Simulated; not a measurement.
**SiHCl (triplet): PBE, BLYP, r2SCAN, B97M-V, PBE0, B3LYP over vertical spin and charge gaps, def2-QZVPP**

How well do these functionals follow the top wave-function level for SiHCl (triplet) over vertical spin and charge gaps?

Method: def2-QZVPP, all electrons in the functionals; program: unnamed code, Gaussian basis.

To be run: PBE, BLYP, r2SCAN, B97M-V, PBE0, B3LYP, at charge 0, triplet; charge 0, singlet; charge 0, quintet; charge 1, doublet; charge 1, quartet.

2 further runs of the same task are left out: 2 set aside as unsound or not needed.

## Step 1: The system

The geometry is a PBE0/def2-TZVP stationary point (not a proven minimum).

3 atoms, charge 0, spin multiplicity 3.

Atoms are counted from 1 here; the program's logs count them from 0.

Bond lengths: Si1–Cl2 2.048 Å, Si1–H3 1.491 Å. Angles: Cl2–Si1–H3 115.5°.

No dispersion term is added; B97M-V holds VV10 nonlocal correlation. B3LYP takes the VWN-RPA correlation.

The geometry shown and the zero of energy belong to the point charge 0, triplet. The yardstick, UCCSD(T), and other wave-function levels (R restricted, U unrestricted, valence and pair active spaces) come from earlier runs.

## Step 2: PBE, charge 0, triplet

File in.yaml:

```yaml
crystal:
  periodic: [false, false, false]
  atoms:
    - {symbol: Si, position_ang: [0.000000, -0.097122, 1.110575]}
    - {symbol: Cl, position_ang: [0.000000, 0.042769, -0.932187]}
    - {symbol: H, position_ang: [0.000000, 1.201899, 1.843159]}
basis:
  gaussian: {orbitals: "def2-QZVPP.json"}
magnetization: {spin_polarized: true, initial_magnetization: 2}
hamiltonian: {xc: {name: PBE}}
output: {orbitals: {seedname: orbitals}}
```

Started as:

```console
$ dft run in.yaml --threads 1 --pin off --events-out ev --progress --plain --max-ram 2393MiB
```

The log of the run, shortened:

```text
Functional definition: PBE
  name "PBE"
  cite "Perdew, Burke & Ernzerhof, Phys. Rev. Lett. 77, 3865 (1996) doi:10.1103/PhysRevLett.77.3865"
  parent pbe
[...]
749 factors; their error is unknown
[...]
mean field -20406.98212813 eV, -749.9427608593 hartree, gradient 5.0e-5 eV, S^2 2.002749; 0 other end points of the search recorded, 0 dependent functions left out
reference -20406.98216701 eV, -749.9427622885 hartree; 17, 15 occupied and 153, 155 virtual orbitals, 749 factors
Total energy: -20406.98216701 eV, -749.9427622885 hartree
```

It took 2.8 s on 1 thread of Arm Neoverse V2, shared host.

From the report: ⟨S²⟩ of the determinant 2.003 (pure triplet: 2.00).

## Step 3: PBE, charge 0, singlet

Edit in.yaml of step 2 so:

```diff
@@ -8,3 +8,3 @@
   gaussian: {orbitals: "def2-QZVPP.json"}
-magnetization: {spin_polarized: true, initial_magnetization: 2}
+magnetization: {spin_polarized: true, initial_magnetization: 0}
 hamiltonian: {xc: {name: PBE}}
```

Launched as before.

The log of the run, shortened:

```text
Functional definition: PBE
  name "PBE"
  cite "Perdew, Burke & Ernzerhof, Phys. Rev. Lett. 77, 3865 (1996) doi:10.1103/PhysRevLett.77.3865"
  parent pbe
[...]
749 factors; their error is unknown
[...]
mean field -20407.94961156 eV, -749.9783152198 hartree, gradient 7.2e-6 eV, S^2 0.000000; 1 other end points of the search recorded, 0 dependent functions left out
reference -20407.94964620 eV, -749.9783164928 hartree; 16, 16 occupied and 154, 154 virtual orbitals, 749 factors
Total energy: -20407.94964620 eV, -749.9783164928 hartree
```

Run time: 6.5 s. Hardware: 1 thread of Arm Neoverse V2, shared host; peak memory 0.31 GiB.

From the report: ⟨S²⟩ of the determinant 0.000 (pure singlet: 0.00).

From charge 0, triplet: -22.3 kcal/mol.

## Step 4: PBE, charge 0, quintet

Edit in.yaml of step 3 so:

```diff
@@ -8,3 +8,3 @@
   gaussian: {orbitals: "def2-QZVPP.json"}
-magnetization: {spin_polarized: true, initial_magnetization: 0}
+magnetization: {spin_polarized: true, initial_magnetization: 4}
 hamiltonian: {xc: {name: PBE}}
```

The command is unchanged.

The log of the run, shortened:

```text
Functional definition: PBE
  name "PBE"
  cite "Perdew, Burke & Ernzerhof, Phys. Rev. Lett. 77, 3865 (1996) doi:10.1103/PhysRevLett.77.3865"
  parent pbe
[...]
749 factors; their error is unknown
[...]
mean field -20399.74360848 eV, -749.6767501687 hartree, gradient 4.5e-6 eV, S^2 6.002805; 8 other end points of the search recorded, 0 dependent functions left out
reference -20399.74364676 eV, -749.6767515756 hartree; 18, 14 occupied and 152, 156 virtual orbitals, 749 factors
Total energy: -20399.74364676 eV, -749.6767515756 hartree
```

Wall time 14 s (1 thread of Arm Neoverse V2, shared host); peak memory 0.32 GiB.

From the report: ⟨S²⟩ of the determinant 6.003 (pure quintet: 6.00).

From charge 0, triplet: +166.9 kcal/mol.

## Step 5: PBE, charge 1, doublet

Edit in.yaml of step 4 so:

```diff
@@ -8,3 +8,4 @@
   gaussian: {orbitals: "def2-QZVPP.json"}
-magnetization: {spin_polarized: true, initial_magnetization: 4}
+total_charge: 1
+magnetization: {spin_polarized: true, initial_magnetization: 1}
 hamiltonian: {xc: {name: PBE}}
```

Same command.

The log of the run, shortened:

```text
Functional definition: PBE
  name "PBE"
  cite "Perdew, Burke & Ernzerhof, Phys. Rev. Lett. 77, 3865 (1996) doi:10.1103/PhysRevLett.77.3865"
  parent pbe
[...]
749 factors; their error is unknown
[...]
mean field -20399.26865665 eV, -749.6592960111 hartree, gradient 2.1e-5 eV, S^2 0.753980; 0 other end points of the search recorded, 0 dependent functions left out
reference -20399.26869450 eV, -749.6592974018 hartree; 16, 15 occupied and 154, 155 virtual orbitals, 749 factors
Total energy: -20399.26869450 eV, -749.6592974018 hartree
```

Run time: 2.8 s. Hardware: 1 thread of Arm Neoverse V2, shared host.

From the report: ⟨S²⟩ of the determinant 0.754 (pure doublet: 0.75).

From charge 0, triplet: +177.9 kcal/mol.

## Step 6: PBE, charge 1, quartet

Edit in.yaml of step 5 so:

```diff
@@ -9,3 +9,3 @@
 total_charge: 1
-magnetization: {spin_polarized: true, initial_magnetization: 1}
+magnetization: {spin_polarized: true, initial_magnetization: 3}
 hamiltonian: {xc: {name: PBE}}
```

The command is unchanged.

The log of the run, shortened:

```text
Functional definition: PBE
  name "PBE"
  cite "Perdew, Burke & Ernzerhof, Phys. Rev. Lett. 77, 3865 (1996) doi:10.1103/PhysRevLett.77.3865"
  parent pbe
[...]
749 factors; their error is unknown
[...]
mean field -20394.69899222 eV, -749.4913639405 hartree, gradient 3.8e-6 eV, S^2 3.753716; 7 other end points of the search recorded, 0 dependent functions left out
reference -20394.69903566 eV, -749.4913655370 hartree; 17, 14 occupied and 153, 156 virtual orbitals, 749 factors
Total energy: -20394.69903566 eV, -749.4913655370 hartree
```

It took 12 s on 1 thread of Arm Neoverse V2, shared host; peak memory 0.32 GiB.

From the report: ⟨S²⟩ of the determinant 3.754 (pure quartet: 3.75).

From charge 0, triplet: +283.3 kcal/mol.

## Step 7: BLYP, charge 0, triplet

Edit in.yaml of step 6 so:

```diff
@@ -8,5 +8,3 @@
   gaussian: {orbitals: "def2-QZVPP.json"}
-total_charge: 1
-magnetization: {spin_polarized: true, initial_magnetization: 3}
-hamiltonian: {xc: {name: PBE}}
-output: {orbitals: {seedname: orbitals}}
+magnetization: {spin_polarized: true, initial_magnetization: 2}
+hamiltonian: {xc: {name: BLYP}}
```

Same command.

The log of the run, shortened:

```text
Functional definition: BLYP
  name "BLYP"
  cite "Becke, Phys. Rev. A 38, 3098 (1988) doi:10.1103/PhysRevA.38.3098"
  cite "Lee, Yang & Parr, Phys. Rev. B 37, 785 (1988) doi:10.1103/PhysRevB.37.785"
[...]
749 factors; their error is unknown
[...]
mean field -20416.07541864 eV, -750.2769331222 hartree, gradient 3.4e-5 eV, S^2 2.002341; 0 other end points of the search recorded, 0 dependent functions left out
reference -20416.07569142 eV, -750.2769431465 hartree; 17, 15 occupied and 153, 155 virtual orbitals, 749 factors
Total energy: -20416.07569142 eV, -750.2769431465 hartree
```

It took 2.8 s on 1 thread of Arm Neoverse V2, shared host.

From the report: ⟨S²⟩ of the determinant 2.002 (pure triplet: 2.00).

## Step 8: BLYP, charge 0, singlet

Edit in.yaml of step 7 so:

```diff
@@ -8,3 +8,3 @@
   gaussian: {orbitals: "def2-QZVPP.json"}
-magnetization: {spin_polarized: true, initial_magnetization: 2}
+magnetization: {spin_polarized: true, initial_magnetization: 0}
 hamiltonian: {xc: {name: BLYP}}
```

Same command.

The log of the run, shortened:

```text
Functional definition: BLYP
  name "BLYP"
  cite "Becke, Phys. Rev. A 38, 3098 (1988) doi:10.1103/PhysRevA.38.3098"
  cite "Lee, Yang & Parr, Phys. Rev. B 37, 785 (1988) doi:10.1103/PhysRevB.37.785"
[...]
749 factors; their error is unknown
[...]
mean field -20417.24737052 eV, -750.3200015592 hartree, gradient 7.7e-6 eV, S^2 0.000000; 1 other end points of the search recorded, 0 dependent functions left out
reference -20417.24764090 eV, -750.3200114954 hartree; 16, 16 occupied and 154, 154 virtual orbitals, 749 factors
Total energy: -20417.24764090 eV, -750.3200114954 hartree
```

It took 3.7 s on 1 thread of Arm Neoverse V2, shared host.

From the report: ⟨S²⟩ of the determinant 0.000 (pure singlet: 0.00).

From charge 0, triplet: -27.0 kcal/mol.

## Step 9: BLYP, charge 0, quintet

Edit in.yaml of step 8 so:

```diff
@@ -8,3 +8,3 @@
   gaussian: {orbitals: "def2-QZVPP.json"}
-magnetization: {spin_polarized: true, initial_magnetization: 0}
+magnetization: {spin_polarized: true, initial_magnetization: 4}
 hamiltonian: {xc: {name: BLYP}}
```

Same command.

The log of the run, shortened:

```text
Functional definition: BLYP
  name "BLYP"
  cite "Becke, Phys. Rev. A 38, 3098 (1988) doi:10.1103/PhysRevA.38.3098"
  cite "Lee, Yang & Parr, Phys. Rev. B 37, 785 (1988) doi:10.1103/PhysRevB.37.785"
[...]
749 factors; their error is unknown
[...]
mean field -20408.69758915 eV, -750.0058028891 hartree, gradient 4.9e-6 eV, S^2 6.002948; 8 other end points of the search recorded, 0 dependent functions left out
reference -20408.69784486 eV, -750.0058122865 hartree; 18, 14 occupied and 152, 156 virtual orbitals, 749 factors
Total energy: -20408.69784486 eV, -750.0058122865 hartree
```

It took 15 s on 1 thread of Arm Neoverse V2, shared host; peak memory 0.32 GiB.

From the report: ⟨S²⟩ of the determinant 6.003 (pure quintet: 6.00).

From charge 0, triplet: +170.1 kcal/mol.

## Step 10: BLYP, charge 1, doublet

Edit in.yaml of step 9 so:

```diff
@@ -8,3 +8,4 @@
   gaussian: {orbitals: "def2-QZVPP.json"}
-magnetization: {spin_polarized: true, initial_magnetization: 4}
+total_charge: 1
+magnetization: {spin_polarized: true, initial_magnetization: 1}
 hamiltonian: {xc: {name: BLYP}}
```

Same command.

The log of the run, shortened:

```text
Functional definition: BLYP
  name "BLYP"
  cite "Becke, Phys. Rev. A 38, 3098 (1988) doi:10.1103/PhysRevA.38.3098"
  cite "Lee, Yang & Parr, Phys. Rev. B 37, 785 (1988) doi:10.1103/PhysRevB.37.785"
[...]
749 factors; their error is unknown
[...]
mean field -20408.62949142 eV, -750.0033003437 hartree, gradient 3.6e-5 eV, S^2 0.753493; 0 other end points of the search recorded, 0 dependent functions left out
reference -20408.62977144 eV, -750.0033106344 hartree; 16, 15 occupied and 154, 155 virtual orbitals, 749 factors
Total energy: -20408.62977144 eV, -750.0033106344 hartree
```

Run time: 3.1 s. Hardware: 1 thread of Arm Neoverse V2, shared host.

From the report: ⟨S²⟩ of the determinant 0.753 (pure doublet: 0.75).

From charge 0, triplet: +171.7 kcal/mol.

## Step 11: BLYP, charge 1, quartet

Edit in.yaml of step 10 so:

```diff
@@ -9,3 +9,3 @@
 total_charge: 1
-magnetization: {spin_polarized: true, initial_magnetization: 1}
+magnetization: {spin_polarized: true, initial_magnetization: 3}
 hamiltonian: {xc: {name: BLYP}}
```

Launched as before.

The log of the run, shortened:

```text
Functional definition: BLYP
  name "BLYP"
  cite "Becke, Phys. Rev. A 38, 3098 (1988) doi:10.1103/PhysRevA.38.3098"
  cite "Lee, Yang & Parr, Phys. Rev. B 37, 785 (1988) doi:10.1103/PhysRevB.37.785"
[...]
749 factors; their error is unknown
[...]
mean field -20403.92794127 eV, -749.8305215624 hartree, gradient 3.8e-6 eV, S^2 3.753700; 7 other end points of the search recorded, 0 dependent functions left out
reference -20403.92822426 eV, -749.8305319621 hartree; 17, 14 occupied and 153, 156 virtual orbitals, 749 factors
Total energy: -20403.92822426 eV, -749.8305319621 hartree
```

Wall time 13 s (1 thread of Arm Neoverse V2, shared host); peak memory 0.32 GiB.

From the report: ⟨S²⟩ of the determinant 3.754 (pure quartet: 3.75).

From charge 0, triplet: +280.1 kcal/mol.

## Step 12: r2SCAN, charge 0, triplet

Edit in.yaml of step 11 so:

```diff
@@ -8,4 +8,3 @@
   gaussian: {orbitals: "def2-QZVPP.json"}
-total_charge: 1
-magnetization: {spin_polarized: true, initial_magnetization: 3}
-hamiltonian: {xc: {name: BLYP}}
+magnetization: {spin_polarized: true, initial_magnetization: 2}
+hamiltonian: {xc: {name: r2SCAN}}
```

Same command.

The log of the run, shortened:

```text
Functional definition: r2SCAN
  name "r2SCAN"
  cite "Furness, Kaplan, Ning, Perdew & Sun, J. Phys. Chem. Lett. 11, 8208 (2020) doi:10.1021/acs.jpclett.0c02405"
  cite "Furness, Kaplan, Ning, Perdew & Sun, J. Phys. Chem. Lett. 11, 9248 (2020) doi:10.1021/acs.jpclett.0c03077"
  parent r2scan
[...]
749 factors; their error is unknown
[...]
mean field -20414.66383023 eV, -750.2250582047 hartree, gradient 2.7e-5 eV, S^2 2.005423; 0 other end points of the search recorded, 0 dependent functions left out
reference -20414.66384599 eV, -750.2250587839 hartree; 17, 15 occupied and 153, 155 virtual orbitals, 749 factors
Total energy: -20414.66384599 eV, -750.2250587839 hartree
```

Run time: 6 s. Hardware: 1 thread of Arm Neoverse V2, shared host.

From the report: ⟨S²⟩ of the determinant 2.005 (pure triplet: 2.00).

## Step 13: r2SCAN, charge 0, singlet

Edit in.yaml of step 12 so:

```diff
@@ -8,3 +8,3 @@
   gaussian: {orbitals: "def2-QZVPP.json"}
-magnetization: {spin_polarized: true, initial_magnetization: 2}
+magnetization: {spin_polarized: true, initial_magnetization: 0}
 hamiltonian: {xc: {name: r2SCAN}}
```

Launched as before.

The log of the run, shortened:

```text
Functional definition: r2SCAN
  name "r2SCAN"
  cite "Furness, Kaplan, Ning, Perdew & Sun, J. Phys. Chem. Lett. 11, 8208 (2020) doi:10.1021/acs.jpclett.0c02405"
  cite "Furness, Kaplan, Ning, Perdew & Sun, J. Phys. Chem. Lett. 11, 9248 (2020) doi:10.1021/acs.jpclett.0c03077"
  parent r2scan
[...]
749 factors; their error is unknown
[...]
mean field -20415.41638858 eV, -750.2527142142 hartree, gradient 2.5e-5 eV, S^2 0.272305; 4 other end points of the search recorded, 0 dependent functions left out
reference -20415.41640341 eV, -750.2527147592 hartree; 16, 16 occupied and 154, 154 virtual orbitals, 749 factors
Total energy: -20415.41640341 eV, -750.2527147592 hartree
```

Run time: 23 s. Hardware: 1 thread of Arm Neoverse V2, shared host; peak memory 0.36 GiB.

From the report: ⟨S²⟩ of the determinant 0.272 (pure singlet: 0.00).

From charge 0, triplet: -17.4 kcal/mol.

## Step 14: r2SCAN, charge 0, quintet

Edit in.yaml of step 13 so:

```diff
@@ -8,3 +8,3 @@
   gaussian: {orbitals: "def2-QZVPP.json"}
-magnetization: {spin_polarized: true, initial_magnetization: 0}
+magnetization: {spin_polarized: true, initial_magnetization: 4}
 hamiltonian: {xc: {name: r2SCAN}}
```

Launched as before.

The log of the run, shortened:

```text
Functional definition: r2SCAN
  name "r2SCAN"
  cite "Furness, Kaplan, Ning, Perdew & Sun, J. Phys. Chem. Lett. 11, 8208 (2020) doi:10.1021/acs.jpclett.0c02405"
  cite "Furness, Kaplan, Ning, Perdew & Sun, J. Phys. Chem. Lett. 11, 9248 (2020) doi:10.1021/acs.jpclett.0c03077"
  parent r2scan
[...]
749 factors; their error is unknown
[...]
mean field -20407.27906607 eV, -749.9536731274 hartree, gradient 7.6e-6 eV, S^2 6.006171; 8 other end points of the search recorded, 0 dependent functions left out
reference -20407.27908156 eV, -749.9536736969 hartree; 18, 14 occupied and 152, 156 virtual orbitals, 749 factors
Total energy: -20407.27908156 eV, -749.9536736969 hartree
```

Wall time 37 s (1 thread of Arm Neoverse V2, shared host); peak memory 0.41 GiB.

From the report: ⟨S²⟩ of the determinant 6.006 (pure quintet: 6.00).

From charge 0, triplet: +170.3 kcal/mol.

## Step 15: r2SCAN, charge 1, doublet

Edit in.yaml of step 14 so:

```diff
@@ -8,3 +8,4 @@
   gaussian: {orbitals: "def2-QZVPP.json"}
-magnetization: {spin_polarized: true, initial_magnetization: 4}
+total_charge: 1
+magnetization: {spin_polarized: true, initial_magnetization: 1}
 hamiltonian: {xc: {name: r2SCAN}}
```

Same command.

The log of the run, shortened:

```text
Functional definition: r2SCAN
  name "r2SCAN"
  cite "Furness, Kaplan, Ning, Perdew & Sun, J. Phys. Chem. Lett. 11, 8208 (2020) doi:10.1021/acs.jpclett.0c02405"
  cite "Furness, Kaplan, Ning, Perdew & Sun, J. Phys. Chem. Lett. 11, 9248 (2020) doi:10.1021/acs.jpclett.0c03077"
  parent r2scan
[...]
749 factors; their error is unknown
[...]
mean field -20406.75992427 eV, -749.9345950181 hartree, gradient 6.2e-5 eV, S^2 0.757485; 0 other end points of the search recorded, 0 dependent functions left out
reference -20406.75993781 eV, -749.9345955159 hartree; 16, 15 occupied and 154, 155 virtual orbitals, 749 factors
Total energy: -20406.75993781 eV, -749.9345955159 hartree
```

Run time: 7 s. Hardware: 1 thread of Arm Neoverse V2, shared host; peak memory 0.31 GiB.

From the report: ⟨S²⟩ of the determinant 0.757 (pure doublet: 0.75).

From charge 0, triplet: +182.3 kcal/mol.

## Step 16: r2SCAN, charge 1, quartet

Edit in.yaml of step 15 so:

```diff
@@ -9,3 +9,3 @@
 total_charge: 1
-magnetization: {spin_polarized: true, initial_magnetization: 1}
+magnetization: {spin_polarized: true, initial_magnetization: 3}
 hamiltonian: {xc: {name: r2SCAN}}
```

The command is unchanged.

The log of the run, shortened:

```text
Functional definition: r2SCAN
  name "r2SCAN"
  cite "Furness, Kaplan, Ning, Perdew & Sun, J. Phys. Chem. Lett. 11, 8208 (2020) doi:10.1021/acs.jpclett.0c02405"
  cite "Furness, Kaplan, Ning, Perdew & Sun, J. Phys. Chem. Lett. 11, 9248 (2020) doi:10.1021/acs.jpclett.0c03077"
  parent r2scan
[...]
749 factors; their error is unknown
[...]
mean field -20402.32593107 eV, -749.7716487738 hartree, gradient 4.9e-6 eV, S^2 3.758006; 7 other end points of the search recorded, 0 dependent functions left out
reference -20402.32594758 eV, -749.7716493803 hartree; 17, 14 occupied and 153, 156 virtual orbitals, 749 factors
Total energy: -20402.32594758 eV, -749.7716493803 hartree
```

It took 34 s on 1 thread of Arm Neoverse V2, shared host; peak memory 0.37 GiB.

From the report: ⟨S²⟩ of the determinant 3.758 (pure quartet: 3.75).

From charge 0, triplet: +284.5 kcal/mol.

## Step 17: B97M-V, charge 0, triplet

Edit in.yaml of step 16 so:

```diff
@@ -8,4 +8,3 @@
   gaussian: {orbitals: "def2-QZVPP.json"}
-total_charge: 1
-magnetization: {spin_polarized: true, initial_magnetization: 3}
-hamiltonian: {xc: {name: r2SCAN}}
+magnetization: {spin_polarized: true, initial_magnetization: 2}
+hamiltonian: {xc: {name: B97M-V}}
```

Launched as before.

The log of the run, shortened:

```text
Functional definition: B97M-V
  name "B97M-V"
  cite "Mardirossian & Head-Gordon, J. Chem. Phys. 142, 074111 (2015) doi:10.1063/1.4907719"
  cite "Becke, J. Chem. Phys. 107, 8554 (1997) doi:10.1063/1.475007"
  cite "Vydrov & Van Voorhis, J. Chem. Phys. 133, 244103 (2010) doi:10.1063/1.3521275"
  # Of w^i u^j: cxij and so on, Table III.
[...]
  gx(w, u) = cx00 + cx01*u + cx02*u^2 + (cx10 + cx11*u)*w
[...]
  gos(w, u) = cos00 + cos01*u + cos03*u^3 + cos10*w + cos32*w^3*u^2
[...]
      + integral(e_c_pw_mod_opposite_spin*gos(b97_w_opposite, b97_u_opposite)) + vv10(b, c)
749 factors; their error is unknown
[...]
mean field -20410.70740077 eV, -750.0796621041 hartree, gradient 7.2e-5 eV, S^2 2.003409; 0 other end points of the search recorded, 0 dependent functions left out
reference -20410.70745644 eV, -750.0796641499 hartree; 17, 15 occupied and 153, 155 virtual orbitals, 749 factors
Total energy: -20410.70745644 eV, -750.0796641499 hartree
```

Run time: 12 s. Hardware: 1 thread of Arm Neoverse V2, shared host; peak memory 0.26 GiB.

From the report: ⟨S²⟩ of the determinant 2.003 (pure triplet: 2.00).

## Step 18: B97M-V, charge 0, singlet

Edit in.yaml of step 17 so:

```diff
@@ -8,3 +8,3 @@
   gaussian: {orbitals: "def2-QZVPP.json"}
-magnetization: {spin_polarized: true, initial_magnetization: 2}
+magnetization: {spin_polarized: true, initial_magnetization: 0}
 hamiltonian: {xc: {name: B97M-V}}
```

Launched as before.

The log of the run, shortened:

```text
Functional definition: B97M-V
  name "B97M-V"
  cite "Mardirossian & Head-Gordon, J. Chem. Phys. 142, 074111 (2015) doi:10.1063/1.4907719"
  cite "Becke, J. Chem. Phys. 107, 8554 (1997) doi:10.1063/1.475007"
  cite "Vydrov & Van Voorhis, J. Chem. Phys. 133, 244103 (2010) doi:10.1063/1.3521275"
  # Of w^i u^j: cxij and so on, Table III.
[...]
  gx(w, u) = cx00 + cx01*u + cx02*u^2 + (cx10 + cx11*u)*w
[...]
  gos(w, u) = cos00 + cos01*u + cos03*u^3 + cos10*w + cos32*w^3*u^2
[...]
      + integral(e_c_pw_mod_opposite_spin*gos(b97_w_opposite, b97_u_opposite)) + vv10(b, c)
749 factors; their error is unknown
[...]
mean field -20411.83674123 eV, -750.1211646003 hartree, gradient 9.8e-6 eV, S^2 0.000000; 1 other end points of the search recorded, 0 dependent functions left out
reference -20411.83679208 eV, -750.1211664691 hartree; 16, 16 occupied and 154, 154 virtual orbitals, 749 factors
Total energy: -20411.83679208 eV, -750.1211664691 hartree
```

Run time: 27 s. Hardware: 1 thread of Arm Neoverse V2, shared host; peak memory 0.4 GiB.

From the report: ⟨S²⟩ of the determinant 0.000 (pure singlet: 0.00).

From charge 0, triplet: -26.0 kcal/mol.

## Step 19: B97M-V, charge 0, quintet

Edit in.yaml of step 18 so:

```diff
@@ -8,3 +8,3 @@
   gaussian: {orbitals: "def2-QZVPP.json"}
-magnetization: {spin_polarized: true, initial_magnetization: 0}
+magnetization: {spin_polarized: true, initial_magnetization: 4}
 hamiltonian: {xc: {name: B97M-V}}
```

The command is unchanged.

The log of the run, shortened:

```text
Functional definition: B97M-V
  name "B97M-V"
  cite "Mardirossian & Head-Gordon, J. Chem. Phys. 142, 074111 (2015) doi:10.1063/1.4907719"
  cite "Becke, J. Chem. Phys. 107, 8554 (1997) doi:10.1063/1.475007"
  cite "Vydrov & Van Voorhis, J. Chem. Phys. 133, 244103 (2010) doi:10.1063/1.3521275"
  # Of w^i u^j: cxij and so on, Table III.
[...]
  gx(w, u) = cx00 + cx01*u + cx02*u^2 + (cx10 + cx11*u)*w
[...]
  gos(w, u) = cos00 + cos01*u + cos03*u^3 + cos10*w + cos32*w^3*u^2
[...]
      + integral(e_c_pw_mod_opposite_spin*gos(b97_w_opposite, b97_u_opposite)) + vv10(b, c)
749 factors; their error is unknown
[...]
mean field -20403.17524638 eV, -749.8028605357 hartree, gradient 3.4e-6 eV, S^2 6.005119; 6 other end points of the search recorded, 0 dependent functions left out
reference -20403.17530056 eV, -749.8028625266 hartree; 18, 14 occupied and 152, 156 virtual orbitals, 749 factors
Total energy: -20403.17530056 eV, -749.8028625266 hartree
```

It took 64 s on 1 thread of Arm Neoverse V2, shared host; peak memory 0.47 GiB.

From the report: ⟨S²⟩ of the determinant 6.005 (pure quintet: 6.00).

From charge 0, triplet: +173.7 kcal/mol.

(Continued in part 2 of 2.)
